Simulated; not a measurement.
## Data sheet: Au (DFT)

Au:
```
Au
1.0
    0.00000     2.04082     2.04082
    2.04082     0.00000     2.04082
    2.04082     2.04082     0.00000
Au
1
Direct
  0.00000   0.00000   0.00000
```

Space group Fm-3m (No. 225), fcc (Cu type); conventional cell a = b = c = 4.0816 Å, α = β = γ = 90.00°.

Method: plane-wave PAW PBEsol. Geometry: relaxed at this level of theory. Other levels are named where they apply.

### Cell and energy

- Volume per atom = 17.00 Å³
- Density = 19.24 g/cm³

### Electronic structure

Electronic character: metallic (no gap)
Density of states at the Fermi level: 0.28 states/eV per atom (mean over ±0.08 eV)
Gap with spin–orbit coupling: none (metallic)

### Mechanics

- Bulk modulus (Birch–Murnaghan fit) = 174 GPa
- Pressure derivative B′ = 5.8
- Elastic constants (relaxed ions, GPa) = C11 = 194, C12 = 167, C44 = 35.7
- Mechanical stability = stable (all eigenvalues of C positive)
- Hill bulk and shear moduli = 176 and 24.3 GPa
- Young's modulus = 69.6 GPa
- Poisson's ratio = 0.43
- Debye temperature from the elastic constants = 148 K

### Phonons

- Dynamical stability on the path = stable (no imaginary branch)
- Zero-point energy = 16.7 meV/atom
- Vibrational entropy at 300 K = 48.2 J/(K·mol of atoms)

Measured values beside these (the calculation is for a static lattice, so differences also hold thermal and zero-point effects unless the basis says static lattice):

| quantity | measured | PBEsol | basis and source |
|---|---|---|---|
| a (Å) | 4.062 | 4.082 | static lattice; 0 K; static lattice: zero-point anharmonic expansion removed; as given in Daniel Mejia-Rodriguez, S. B. Trickey, Physical review. B. (2018), arXiv:1807.09216 |
| B₀ (GPa) | 182 | 174 | static lattice; 0 K; 0 K value with the zero-point phonon effect removed; as given in Daniel Mejia-Rodriguez, S. B. Trickey, Physical review. B. (2018), arXiv:1807.09216 |
| C11 (GPa) | 202 | 194 | 0 K or low temperature; 0 K; extrapolated to 0 K; zero-point effects included; as given in Cristiano Malica, Andrea Dal Corso, Journal of Physics Condensed Matter (2021), arXiv:2109.00459 |
| C12 (GPa) | 170 | 167 | 0 K or low temperature; 0 K; extrapolated to 0 K; zero-point effects included; as given in Cristiano Malica, Andrea Dal Corso, Journal of Physics Condensed Matter (2021), arXiv:2109.00459 |
| C44 (GPa) | 45.4 | 35.7 | 0 K or low temperature; 0 K; extrapolated to 0 K; zero-point effects included; as given in Cristiano Malica, Andrea Dal Corso, Journal of Physics Condensed Matter (2021), arXiv:2109.00459 |

The cell was relaxed with PBEsol under the symmetry of its start. As this level gives no gap, shear constants depend on the k-mesh and smearing (Fermi–Dirac, 0.1 eV here). As this level gives no gap, phonon frequencies hold no LO–TO term and depend on the k-mesh and smearing (Fermi–Dirac, 0.1 eV here). Spin–orbit coupling is left out wherever it is not named.

Potentials: the earlier of the program's two PAW sets. The files were generated under PBE; for other functionals the program regenerates the frozen cores, and for LDA and PBEsol the local potential too.
